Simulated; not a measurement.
# AlH3 (triplet): correlated methods under varied settings at distance Al1–H2 = 1.590 Å

What do other methods and options give for AlH3 (triplet) at this geometry, and how long do they take?

The runs use an electronic-structure code, Gaussian basis; the settings change from run to run.

16 further runs of the same task are left out: 12 that didn't finish, 4 set aside as unsound or not needed.

### Step 1. The system

The geometry derives from a PBE0/def2-TZVP stationary point (not a proven minimum). One bond is set to the value named and the two fragments are kept rigid.

4 atoms, charge 0, spin multiplicity 3.

Atoms are counted from 1 here; the program's logs count them from 0.

Bond lengths: Al1–H2 1.590 Å, Al1–H3 1.843 Å, Al1–H4 1.843 Å, H3–H4 0.841 Å. Angles: H2–Al1–H3 101.8°, H2–Al1–H4 101.8°, H3–Al1–H4 26.4°, Al1–H3–H4 76.8°, Al1–H4–H3 76.8°.

### Step 2. MRCISD+Q(2,4)/cc-pVDZ

in.yaml

```yaml
crystal:
  periodic: [false, false, false]
  atoms:
    - {symbol: Al, position_ang: [0.000000, 0.074413, -0.095633]}
    - {symbol: H, position_ang: [0.000000, -1.372409, -0.753982]}
    - {symbol: H, position_ang: [0.420650, -0.309773, 1.656991]}
    - {symbol: H, position_ang: [-0.420650, -0.309773, 1.656991]}
basis:
  gaussian: {orbitals: cc-pVDZ}
magnetization: {spin_polarized: false, initial_magnetization: 2}
correlation: {method: fic_mrcisd_q, electrons: outside_noble_gas, active_space: {window: {electrons: 2, orbitals: 4}}}
```

Launch:

```
$ dft run in.yaml --threads 1 --pin off --events-out ev --progress --plain --max-ram 2393MiB
```

The log of the run:

```text
Functional definition: HF
  name "HF"
  cite "Fock, Z. Phys. 61, 126 (1930) doi:10.1007/BF01340294"
  parent pbe
  exchange = exact_x
  correlation = 0
310 factors; integrals over basis functions are off by at most 9.4e-4 eV
mean field evaluation 1: about -6626.0604 eV, gradient 8.4e0 eV
mean field evaluation 2: about -6626.0628 eV, gradient 8.4e0 eV
mean field evaluation 4: about -6626.9830 eV, gradient 7.0e-1 eV
mean field evaluation 8: about -6626.9955 eV, gradient 2.7e-3 eV
mean field -6626.99554498 eV, -243.5375943391 hartree, gradient 3.2e-6 eV, S^2 2.000000; 0 other end points of the search recorded, 0 dependent functions left out
reference -6626.99554498 eV, -243.5375943391 hartree; 9, 7 occupied and 24, 26 virtual orbitals, 310 factors
state -6627.09189738 eV, -243.5411352244 hartree
contracted CI cycle   1: correlation 0.00000000 eV, 0.0000000000 hartree, residual 1.13e1 eV
contracted CI cycle   2: correlation -2.27112271 eV, -0.0834622202 hartree, residual 1.82e0 eV
contracted CI cycle   3: correlation -2.34277298 eV, -0.0860953191 hartree, residual 4.52e-1 eV
contracted CI cycle   4: correlation -2.34872473 eV, -0.0863140416 hartree, residual 1.55e-1 eV
contracted CI cycle   5: correlation -2.34940310 eV, -0.0863389713 hartree, residual 5.11e-2 eV
contracted CI cycle   6: correlation -2.34948098 eV, -0.0863418335 hartree, residual 1.83e-2 eV
contracted CI cycle   7: correlation -2.34948979 eV, -0.0863421574 hartree, residual 6.01e-3 eV
contracted CI cycle   8: correlation -2.34949066 eV, -0.0863421893 hartree, residual 1.99e-3 eV
contracted CI cycle   9: correlation -2.34949075 eV, -0.0863421924 hartree, residual 6.15e-4 eV
state -6627.09189738 eV, -243.5411352244 hartree; corrected -6629.58297391 eV, -243.6326805983 hartree
Total energy: -6629.58297391 eV, -243.6326805983 hartree
```

Run time: 0.6 s. Hardware: 1 thread of Arm Neoverse V1, shared host.

From the report: 8 determinants; active occupations 0.99, 0.99, 0.01, 0.01.

### Step 3. NEVPT2(2,9)/6-31G

in.yaml: that of step 2 with these lines changed.

```diff
@@ -8,4 +8,6 @@
 basis:
-  gaussian: {orbitals: cc-pVDZ}
+  gaussian: {orbitals: 6-31G}
 magnetization: {spin_polarized: false, initial_magnetization: 2}
-correlation: {method: fic_mrcisd_q, electrons: outside_noble_gas, active_space: {window: {electrons: 2, orbitals: 4}}}
+hamiltonian: {pseudopotentials: {relativity: none}}
+correlation: {method: sc_nevpt2, electrons: outside_noble_gas, active_space: {window: {electrons: 2, orbitals: 9}, states: [{multiplicity: 3, weights: [1, 0.5, 0.5, 1]}]}}
+output: {forces: true}
```

The command is unchanged.

The log of the run:

```text
Functional definition: HF
  name "HF"
  cite "Fock, Z. Phys. 61, 126 (1930) doi:10.1007/BF01340294"
  parent pbe
  exchange = exact_x
  correlation = 0
408 factors; integrals over basis functions are off by at most 6.7e-8 eV
mean field evaluation 1: about -6625.0505 eV, gradient 7.9e0 eV
mean field evaluation 2: about -6625.0540 eV, gradient 7.9e0 eV
mean field evaluation 4: about -6625.8461 eV, gradient 6.6e-1 eV
mean field evaluation 8: about -6625.8585 eV, gradient 1.7e-3 eV
mean field -6625.85852361 eV, -243.4958095745 hartree, gradient 1.4e-6 eV, S^2 2.000000; 0 other end points of the search recorded, 0 dependent functions left out
reference -6625.85852361 eV, -243.4958095745 hartree; 9, 7 occupied and 10, 12 virtual orbitals, 408 factors
state -6625.89377012 eV, -243.4971048598 hartree
state -6622.66567600 eV, -243.3784745889 hartree
state -6620.70330121 eV, -243.3063586456 hartree
state -6620.34018727 eV, -243.2930144543 hartree
state -6625.89377012 eV, -243.4971048598 hartree; corrected -6626.92503804 eV, -243.5350032568 hartree
state -6622.66567600 eV, -243.3784745889 hartree; corrected -6623.68831725 eV, -243.4160559618 hartree
state -6620.70330121 eV, -243.3063586456 hartree; corrected -6621.80298947 eV, -243.3467714438 hartree
state -6620.34018727 eV, -243.2930144543 hartree; corrected -6621.42898250 eV, -243.3330269410 hartree
the calculation of the forces begins
Total energy: -6623.69989130 eV, -243.4164813002 hartree
Atom 0 at     0.000000     0.074413    -0.095633 Å, force    -0.000000     1.144768    -2.061359 eV/Å
Atom 1 at     0.000000    -1.372409    -0.753982 Å, force    -0.000000    -0.804809    -0.683177 eV/Å
Atom 2 at     0.420650    -0.309773     1.656991 Å, force    -1.512248    -0.169980     1.372268 eV/Å
Atom 3 at    -0.420650    -0.309773     1.656991 Å, force     1.512248    -0.169980     1.372268 eV/Å
Dipole moment:    -0.000000     0.007542     0.308570 e Å
```

Run time: 0.87 s. Hardware: 1 thread of Arm Neoverse V1, shared host.

From the report: 36 determinants; active occupations (of the averaged states) 0.95, 0.37, 0.33, 0.21, 0.13, 0.00, 0.00, 0.00, 0.00.

### Step 4. NEVPT4(SD)(6,4)/def2-SVP

in.yaml

```yaml
crystal:
  periodic: [false, false, false]
  atoms:
    - {symbol: Al, position_ang: [0.000000, 0.074413, -0.095633]}
    - {symbol: H, position_ang: [0.000000, -1.372409, -0.753982]}
    - {symbol: H, position_ang: [0.420650, -0.309773, 1.656991]}
    - {symbol: H, position_ang: [-0.420650, -0.309773, 1.656991]}
basis:
  gaussian: {orbitals: def2-SVP}
magnetization: {spin_polarized: false, initial_magnetization: 2}
correlation: {method: fic_nevpt4_sd, electrons: outside_noble_gas, active_space: {window: {electrons: 6, orbitals: 4}}}
```

Launched as before.

The log of the run:

```text
Functional definition: HF
  name "HF"
  cite "Fock, Z. Phys. 61, 126 (1930) doi:10.1007/BF01340294"
  parent pbe
  exchange = exact_x
  correlation = 0
315 factors; integrals over basis functions are off by at most 1.1e-3 eV
mean field evaluation 1: about -6623.9570 eV, gradient 8.6e0 eV
mean field evaluation 2: about -6623.9596 eV, gradient 8.6e0 eV
mean field evaluation 4: about -6624.8310 eV, gradient 6.7e-1 eV
mean field evaluation 8: about -6624.8415 eV, gradient 2.6e-3 eV
mean field -6624.84147472 eV, -243.4584337172 hartree, gradient 3.2e-6 eV, S^2 2.000000; 0 other end points of the search recorded, 0 dependent functions left out
reference -6624.84147472 eV, -243.4584337172 hartree; 9, 7 occupied and 24, 26 virtual orbitals, 315 factors
state -6624.84147472 eV, -243.4584337172 hartree
state -6624.84147472 eV, -243.4584337172 hartree; corrected -6627.17195255 eV, -243.5440771979 hartree
Total energy: -6627.17195255 eV, -243.5440771979 hartree
```

Run time: 0.33 s. Hardware: 1 thread of Arm Neoverse V1, shared host.

From the report: 6 determinants; active occupations 2.00, 2.00, 1.00, 1.00.

### Step 5. CASCI(2,5)/cc-pVDZ

in.yaml: that of step 4 with these lines changed.

```diff
@@ -8,4 +8,4 @@
 basis:
-  gaussian: {orbitals: def2-SVP}
+  gaussian: {orbitals: cc-pVDZ}
 magnetization: {spin_polarized: false, initial_magnetization: 2}
-correlation: {method: fic_nevpt4_sd, electrons: outside_noble_gas, active_space: {window: {electrons: 6, orbitals: 4}}}
+correlation: {active_space: {window: {electrons: 2, orbitals: 5}, fixed_orbitals: true}}
```

The command is unchanged.

The log of the run:

```text
Functional definition: HF
  name "HF"
  cite "Fock, Z. Phys. 61, 126 (1930) doi:10.1007/BF01340294"
  parent pbe
  exchange = exact_x
  correlation = 0
310 factors; integrals over basis functions are off by at most 9.4e-4 eV
mean field evaluation 1: about -6626.0604 eV, gradient 8.4e0 eV
mean field evaluation 2: about -6626.0628 eV, gradient 8.4e0 eV
mean field evaluation 4: about -6626.9830 eV, gradient 7.0e-1 eV
mean field evaluation 8: about -6626.9955 eV, gradient 2.7e-3 eV
mean field -6626.99554498 eV, -243.5375943391 hartree, gradient 3.2e-6 eV, S^2 2.000000; 0 other end points of the search recorded, 0 dependent functions left out
reference -6626.99554498 eV, -243.5375943391 hartree; 9, 7 occupied and 24, 26 virtual orbitals, 310 factors
state -6627.01648990 eV, -243.5383640506 hartree
Total energy: -6627.01648990 eV, -243.5383640506 hartree
```

Run time: 0.15 s. Hardware: 1 thread of Arm Neoverse V1, shared host.

From the report: 12 determinants; active occupations 1.00, 1.00, 0.00, 0.00, 0.00.

### Step 6. CCSD(T) on ROHF/STO-3G

in.yaml: that of step 5 with these lines changed.

```diff
@@ -8,4 +8,5 @@
 basis:
-  gaussian: {orbitals: cc-pVDZ}
+  gaussian: {orbitals: STO-3G, fitting: {mean_field: def2-universal-jkfit}}
 magnetization: {spin_polarized: false, initial_magnetization: 2}
-correlation: {active_space: {window: {electrons: 2, orbitals: 5}, fixed_orbitals: true}}
+correlation: {method: ccsd_t, electrons: outside_noble_gas}
+output: {forces: true}
```

Launched as before.

The log of the run:

```text
Functional definition: HF
  name "HF"
  cite "Fock, Z. Phys. 61, 126 (1930) doi:10.1007/BF01340294"
  parent pbe
  exchange = exact_x
  correlation = 0
182 factors; integrals over basis functions are off by at most 7.0e-3 eV
mean field evaluation 1: about -6543.2424 eV, gradient 6.0e0 eV
mean field evaluation 2: about -6543.9396 eV, gradient 2.8e0 eV
mean field evaluation 4: about -6544.1553 eV, gradient 1.6e-1 eV
mean field evaluation 8: about -6543.9395 eV, gradient 2.8e0 eV
mean field -6544.15585133 eV, -240.4932917483 hartree, gradient 5.1e-7 eV, S^2 2.000000; 0 other end points of the search recorded, 0 dependent functions left out
mean field evaluation 16: about -6544.1609 eV, gradient 2.7e-1 eV
5 core orbitals not correlated: weight in the atoms' cores, before any rotation towards them, 1.000 or more for the frozen orbitals, at most 0.000 for the correlated occupied ones
reference -6544.15585133 eV, -240.4932917483 hartree; 4, 2 occupied and 3, 5 virtual orbitals, 182 factors
second order -0.79987030 eV of doubles, -0.00281927 eV of singles
cycle   1  -1.09341154 eV  change   -2.9e-1 eV  update   4.9e-2
cycle   2  -1.28501023 eV  change   -1.9e-1 eV  update   2.3e-2
cycle   3  -1.29072043 eV  change   -5.7e-3 eV  update   6.5e-3
cycle   4  -1.29480771 eV  change   -4.1e-3 eV  update   2.0e-3
cycle   5  -1.29378385 eV  change    1.0e-3 eV  update   4.7e-4
cycle   6  -1.29401638 eV  change   -2.3e-4 eV  update   1.7e-4
cycle   7  -1.29405722 eV  change   -4.1e-5 eV  update   6.7e-5
cycle   8  -1.29399402 eV  change    6.3e-5 eV  update   2.3e-5
cycle   9  -1.29401989 eV  change   -2.6e-5 eV  update   6.4e-6
cycle  10  -1.29401715 eV  change    2.7e-6 eV  update   2.6e-6
cycle  11  -1.29401731 eV  change   -1.6e-7 eV  update   9.3e-7
perturbative correction -0.00793466 eV, -0.0002915932 hartree
the calculation of the forces begins
Total energy: -6545.45780330 eV, -240.5411376006 hartree
Atom 0 at     0.000000     0.074413    -0.095633 Å, force    -0.000000    -0.957818    -0.748859 eV/Å
Atom 1 at     0.000000    -1.372409    -0.753982 Å, force     0.000000     1.117601     0.685193 eV/Å
Atom 2 at     0.420650    -0.309773     1.656991 Å, force    -0.096025    -0.079892     0.031833 eV/Å
Atom 3 at    -0.420650    -0.309773     1.656991 Å, force     0.096025    -0.079892     0.031833 eV/Å
Dipole moment:     0.000000     0.312250     0.224325 e Å
```

It took 0.21 s on 1 thread of Arm Neoverse V1, shared host.

From the report: correlation -1.3020 eV; T1 0.014; largest double amplitude 0.08.

(Continued in part 2 of 2.)
